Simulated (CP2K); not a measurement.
**C3H7NO (SMILES CN(C)C=O): a chain of runs**

We compute a structure relaxation (PM6), then a short trajectory (PM6) of C3H7NO. 

The calculation is run with CP2K 2026.2.

3 further runs of the same task are left out: 3 that didn't finish.

**The experiment to reproduce.**

CRC Handbook of Chemistry and Physics quotes, for the gas at 298.15 K: heat of formation -46 kcal/mol.

The runs below are set against these values where they give the same quantity.

**1. Starting point**

The species is C3H7NO (12 atoms), meant as a singlet with charge 0. As SMILES, `CN(C)C=O`. The coordinates come from a GFN2-xTB relaxation. This is one conformer, not always the lowest. The run starts from this shape.

Bond lengths: C1–N2 1.443 Å, N2–C3 1.437 Å, N2–C4 1.343 Å, C4–O5 1.208 Å, C1–H6 1.089 Å, C1–H7 1.092 Å, C1–H8 1.092 Å, C3–H9 1.094 Å, C3–H10 1.089 Å, C3–H11 1.094 Å, C4–H12 1.106 Å. Some angles: C1–N2–C3 116.5°, C1–N2–C4 120.2°, C3–N2–C4 123.3°, N2–C4–O5 125.4°, N2–C1–H6 107.8°, N2–C1–H7 110.4°, N2–C1–H8 110.5°, N2–C3–H9 110.4°, N2–C3–H10 110.0°, N2–C3–H11 110.4°.

**2. A geometry optimisation at PM6 (run 1)**

The input, mol.inp:

```
&GLOBAL
  PROJECT_NAME mol
  RUN_TYPE GEO_OPT
  PRINT_LEVEL LOW
&END GLOBAL
&FORCE_EVAL
  METHOD Quickstep
  &DFT
    CHARGE 0
    MULTIPLICITY 1
    &QS
      METHOD PM6
      EPS_DEFAULT 1.0E-10
      &SE
        &COULOMB
          CUTOFF [angstrom] 50
          RC_RANGE [angstrom] 0
        &END COULOMB
        &EXCHANGE
          CUTOFF [angstrom] 50
          RC_RANGE [angstrom] 0
        &END EXCHANGE
      &END SE
    &END QS
    &POISSON
      PERIODIC NONE
      POISSON_SOLVER ANALYTIC
    &END POISSON
    ! self-consistent field
    &SCF
      SCF_GUESS ATOMIC
      EPS_SCF 1.0E-07
      MAX_SCF 100
      ADDED_MOS 4
      &DIAGONALIZATION
        ALGORITHM STANDARD
      &END DIAGONALIZATION
      &MIXING
        METHOD DIRECT_P_MIXING
        ALPHA 0.4
      &END MIXING
    &END SCF
    ! extra output
    &PRINT
      &MOMENTS
        PERIODIC F
        REFERENCE COM
        MAX_MOMENT 1
      &END MOMENTS
      &MULLIKEN OFF
      &END MULLIKEN
      &HIRSHFELD OFF
      &END HIRSHFELD
    &END PRINT
  &END DFT
  ! structure
  &SUBSYS
    &CELL
      ABC [angstrom] 16 15.8 14.5
      PERIODIC NONE
    &END CELL
    &COORD
      UNIT bohr
      C     -2.3213018    -0.6148980     0.8751700
      N      0.0422354     0.2945327    -0.1356067
      C      2.1519634    -1.4119089    -0.0119242
      C      0.1970606     2.6302531    -1.1151841
      O     -1.5234594     4.1233257    -1.2548915
      H     -3.7159952     0.8821053     0.6602136
      H     -2.1161153    -1.0870461     2.8743868
      H     -2.9469901    -2.2936929    -0.1503844
      H      2.5340660    -1.9416369     1.9489123
      H      3.8279048    -0.5147425    -0.7980313
      H      1.7507746    -3.1326179    -1.0851374
      H      2.1198759     3.0663263    -1.8075608
    &END COORD
    &TOPOLOGY
      &CENTER_COORDINATES
      &END CENTER_COORDINATES
    &END TOPOLOGY
  &END SUBSYS
&END FORCE_EVAL
! ionic moves
&MOTION
  &GEO_OPT
    OPTIMIZER LBFGS
    MAX_ITER 100
    MAX_FORCE 4.5E-04
    RMS_FORCE 3.0E-04
  &END GEO_OPT
  ! extra output
  &PRINT
    &TRAJECTORY
      &EACH
        GEO_OPT 1
      &END EACH
    &END TRAJECTORY
    &FORCES ON
      &EACH
        GEO_OPT 1
      &END EACH
    &END FORCES
    &RESTART OFF
    &END RESTART
    &RESTART_HISTORY OFF
    &END RESTART_HISTORY
  &END PRINT
&END MOTION
```

Command:

```
$ OMP_NUM_THREADS=1 cp2k.psmp -i mol.inp -o mol.out
```

Standard output:

```text
CP2K| version string:                                       CP2K version 2026.2
[...]
 GLOBAL| Method name                                                        CP2K
[...]
 GLOBAL| Run type                                                        GEO_OPT
[...]
                             - Atoms:                                         12
[...]
                             - Spherical basis functions:                     27
[...]
 Number of electrons:                                                         30
[...]
     1 P_Mix/Diag. 0.40E+00    0.0     0.79062565       -25.9327561772 -2.59E+01
[...]
  *** SCF run converged in    18 steps ***
[...]
 ENERGY| Total FORCE_EVAL ( QS ) energy [hartree]            -34.304684846780795
[...]
 OPT| Step number                                                              1
[...]
 OPT| Total energy [hartree]                                      -34.3087598804
[...]
 OPT| Step number                                                             14
[...]
 OPT| Total energy [hartree]                                      -34.3126973075
[...]
 OPT| Step number                                                             15
[...]
 OPT| Total energy [hartree]                                      -34.3127000906
[...]
 ***                    GEOMETRY OPTIMIZATION COMPLETED                      ***
[...]
    10 DIIS/Diag.  0.37E-07    0.0     0.00000004       -34.3127000906  0.00E+00
  *** SCF run converged in    10 steps ***
  Core-core repulsion energy [eV]:                           2379.81207099190124
  Core Hamiltonian energy [eV]:                             -1514.33032256527417
  Two-electron integral energy [eV]:                        -3598.35560349409161
  Electronic energy [eV]:                                   -3313.50812431231998
  Total energy [eV]:                                         -933.69605332041897
  Atomic reference energy [eV]:                               931.94194259010146
  Heat of formation [kcal/mol]:                               -40.45075760383854
[...]
 SE_DIPOLE| Moment [Debye]         -2.54185181       3.65025473      -0.79337006
 SE_DIPOLE| Derivative [a.u.]       0.00000000       0.00000000       0.00000000
 ENERGY| Total FORCE_EVAL ( QS ) energy [hartree]            -34.312700090607656
[...]
```

It took 0.56 s on 1 thread of Arm Neoverse V2, shared host.

The path in brief:

```
step  energy from the first frame kept (eV)  largest force (eV/Å)
   1                                 0.0000                1.1607
   2                                -0.0426                0.6570
   3                                -0.0707                0.4299
   4                                -0.0835                0.8857
   5                                -0.0938                0.2653
   6                                -0.1009                0.2899
   7                                -0.1056                0.1953
   8                                -0.1059                0.1374
   9                                -0.1062                0.0534
  10                                -0.1063                0.0617
  11                                -0.1065                0.0533
  12                                -0.1067                0.0774
  13                                -0.1070                0.0789
  14                                -0.1071                0.0287
  15                                -0.1072                0.0183
  16                                -0.1072                0.0183
```

After the run. Bond lengths: C1–N2 1.477 Å, N2–C3 1.475 Å, N2–C4 1.391 Å, C4–O5 1.223 Å, C1–H6 1.110 Å, C1–H7 1.102 Å, C1–H8 1.102 Å, C3–H9 1.105 Å, C3–H10 1.102 Å, C3–H11 1.105 Å, C4–H12 1.101 Å. Some angles: C1–N2–C3 116.6°, C1–N2–C4 121.2°, C3–N2–C4 122.2°, N2–C4–O5 120.9°, N2–C1–H6 109.6°, N2–C1–H7 111.0°, N2–C1–H8 111.1°, N2–C3–H9 110.8°, N2–C3–H10 111.6°, N2–C3–H11 110.9°.

**3. A short trajectory at PM6 (NVE dynamics) (run 2)**

The input, molecule.xyz:

```xyz
12

C      6.712679     7.308907     7.440198
N      7.995005     7.798929     6.894646
C      9.139082     6.869946     6.961862
C      8.105988     9.074888     6.350768
O      7.141801     9.825415     6.308413
H      5.938418     8.097747     7.336857
H      6.805809     7.064053     8.510539
H      6.363817     6.418684     6.892385
H      9.351716     6.583215     8.007245
H     10.053818     7.322995     6.546878
H      8.931480     5.948415     6.389160
H      9.105077     9.341247     5.973789
```

The input, cp2k_ase.py:

```python
import numpy as np
from ase.io import read
from ase.calculators.cp2k import CP2K
from ase import units
from ase.md.verlet import VelocityVerlet
from ase.md.velocitydistribution import MaxwellBoltzmannDistribution, Stationary, ZeroRotation

atoms = read("molecule.xyz")
atoms.set_cell([16.1, 15.9, 14.5])
atoms.center()
template = """
&FORCE_EVAL
  METHOD QS
  &DFT
    CHARGE 0
    MULTIPLICITY 1
    &QS
      METHOD PM6
      EPS_DEFAULT 1.0E-10
      &SE
        &COULOMB
          CUTOFF [angstrom] 50
          RC_RANGE [angstrom] 0
        &END COULOMB
        &EXCHANGE
          CUTOFF [angstrom] 50
          RC_RANGE [angstrom] 0
        &END EXCHANGE
      &END SE
    &END QS
    # isolated system
    &POISSON
      PERIODIC NONE
      POISSON_SOLVER ANALYTIC
    &END POISSON
    # SCF settings
    &SCF
      SCF_GUESS ATOMIC
      EPS_SCF 1.0E-07
      MAX_SCF 100
      ADDED_MOS 4
      &DIAGONALIZATION
        ALGORITHM STANDARD
      &END DIAGONALIZATION
      &MIXING
        METHOD DIRECT_P_MIXING
        ALPHA 0.4
      &END MIXING
    &END SCF
    &PRINT
      &MOMENTS
        PERIODIC F
        REFERENCE COM
        MAX_MOMENT 1
      &END MOMENTS
      &MULLIKEN OFF
      &END MULLIKEN
      &HIRSHFELD OFF
      &END HIRSHFELD
    &END PRINT
  &END DFT
  &SUBSYS
  &END SUBSYS
&END FORCE_EVAL
"""
calculator = CP2K(command="cp2k.psmp -s", label="mol", inp=template, basis_set=None, basis_set_file=None, potential_file=None, pseudo_potential=None, xc=None, cutoff=None, max_scf=None, charge=None, uks=False,
            force_eval_method=None, print_level="LOW", poisson_solver=None, stress_tensor=False)
atoms.calc = calculator
MaxwellBoltzmannDistribution(atoms, temperature_K=100, rng=np.random.default_rng(8401))
Stationary(atoms)
ZeroRotation(atoms)
dyn = VelocityVerlet(atoms, timestep=0.25 * units.fs, trajectory="md.traj")
def report():
    print(f"{dyn.nsteps:4d} {atoms.get_potential_energy():16.6f} {atoms.get_kinetic_energy():10.6f} {atoms.get_temperature():8.1f}")
dyn.attach(report)
print("step   Epot/eV   Ekin/eV   T/K")
dyn.run(50)
```

Command:

```
$ OMP_NUM_THREADS=1 python cp2k_ase.py
```

Standard output, cut to the lines that bear on the results:

```text
cp2k_ase.py:69: DeprecationWarning: Use thermalize_momenta
  MaxwellBoltzmannDistribution(atoms, temperature_K=100, rng=np.random.default_rng(8401))
step   Epot/eV   Ekin/eV   T/K
   0      -933.696053   0.167079    107.7
   1      -933.695076   0.166104    107.1
   2      -933.692314   0.163351    105.3
   3      -933.687892   0.158941    102.5
   4      -933.682002   0.153066     98.7
   5      -933.674891   0.145974     94.1
   6      -933.666852   0.137955     88.9
   7      -933.658203   0.129326     83.4
   8      -933.649274   0.120418     77.6
   9      -933.640389   0.111552     71.9
  10      -933.631852   0.103032     66.4
  11      -933.623929   0.095122     61.3
  12      -933.616839   0.088043     56.8
  13      -933.610745   0.081955     52.8
  14      -933.605749   0.076962     49.6
  15      -933.601888   0.073099     47.1
  16      -933.599138   0.070344     45.4
  17      -933.597418   0.068616     44.2
  18      -933.596599   0.067786     43.7
  19      -933.596514   0.067689     43.6
  20      -933.596972   0.068135     43.9
  21      -933.597771   0.068921     44.4
  22      -933.598712   0.069851     45.0
  23      -933.599615   0.070744     45.6
  24      -933.600327   0.071449     46.1
  25      -933.600738   0.071856     46.3
  26      -933.600786   0.071903     46.4
[... 11 lines of this table left out ...]
  38      -933.606033   0.077226     49.8
  39      -933.610679   0.081863     52.8
  40      -933.616036   0.087208     56.2
  41      -933.621913   0.093070     60.0
  42      -933.628072   0.099213     64.0
  43      -933.634244   0.105366     67.9
  44      -933.640141   0.111245     71.7
  45      -933.645480   0.116567     75.2
  46      -933.649997   0.121070     78.1
  47      -933.653468   0.124530     80.3
  48      -933.655719   0.126774     81.7
  49      -933.656642   0.127695     82.3
  50      -933.656199   0.127255     82.0
```

mol.out:

```text
CP2K| version string:                                       CP2K version 2026.2
 CP2K| Input file name                                                   mol.inp

[... 119 lines left out ...]
 SE_DIPOLE| Moment [Debye]         -2.54185382       3.65025060      -0.79337327
[... 71 lines left out ...]
  *** SCF run converged in    10 steps ***
[... 54 lines left out ...]
 SE_DIPOLE| Dipole type                                             non-periodic
[... 45 lines left out ...]
 SE_DIPOLE| Derivative [a.u.]       0.00000000       0.00000000       0.00000000
[... 77 lines left out ...]
  Total energy [eV]:                                         -933.66685177765112
[... 48 lines left out ...]
 SE_DIPOLE| Moment [a.u.]          -1.02866447       1.46466456      -0.32014858
[... 59 lines left out ...]
  Step     Update method      Time    Convergence         Total energy    Change
[... 12 lines left out ...]
  *** SCF run converged in    10 steps ***

  Core-core repulsion energy [eV]:                           2377.27175799023507
  Core Hamiltonian energy [eV]:                             -1514.27853049761234
  Two-electron integral energy [eV]:                        -3593.26723351057126
  Electronic energy [eV]:                                   -3310.91214725289774

  Total energy [eV]:                                         -933.64038926266289

  Atomic reference energy [eV]:                               931.94194259010146
  Heat of formation [kcal/mol]:                               -39.16711383573502

 SE_DIPOLE| Dipole type                                             non-periodic
 SE_DIPOLE| Moment [a.u.]          -1.03524893       1.47198922      -0.32224871
 SE_DIPOLE| Moment [Debye]         -2.63134006       3.74142304      -0.81907445
 SE_DIPOLE| Derivati
```

It took 1.6 s on 1 thread of Arm Neoverse V2, shared host.

The path in brief:

```
step  potential energy change (eV)  largest force (eV/Å)  temperature (K)
   0                        0.0000                0.0184              108
   3                        0.0082                0.4327              102
   6                        0.0292                0.8195               89
   9                        0.0557                1.1487               72
  12                        0.0792                1.4141               57
  15                        0.0942                1.6373               47
  18                        0.0995                1.8052               44
  21                        0.0983                1.9245               44
  24                        0.0957                2.0003               46
  27                        0.0956                2.0298               46
  30                        0.0982                1.9977               44
  33                        0.1001                1.8790               43
  36                        0.0967                1.6521               45
  39                        0.0854                1.3225               53
  42                        0.0680                0.9700               64
  45                        0.0506                1.0837               75
  48                        0.0403                1.5010               82
  50                        0.0399                1.7480               82
```

**4. What came out**

| quantity | value |
| --- | --- |
| run 1, PM6: total energy at the end | -34.31270 Eh |
| run 1, PM6: dipole moment | 4.52 D |
| run 1, PM6: heat of formation | -40.5 kcal/mol |
| run 2, PM6: potential energy of the last frame | -34.31124 Eh |

The optimisation (run 1, PM6) took 15 steps. At PM6: The measured heat of formation at 298 K is -46.0 kcal/mol (CRC Handbook of Chemistry and Physics); the method is off by +5.5 kcal/mol. 
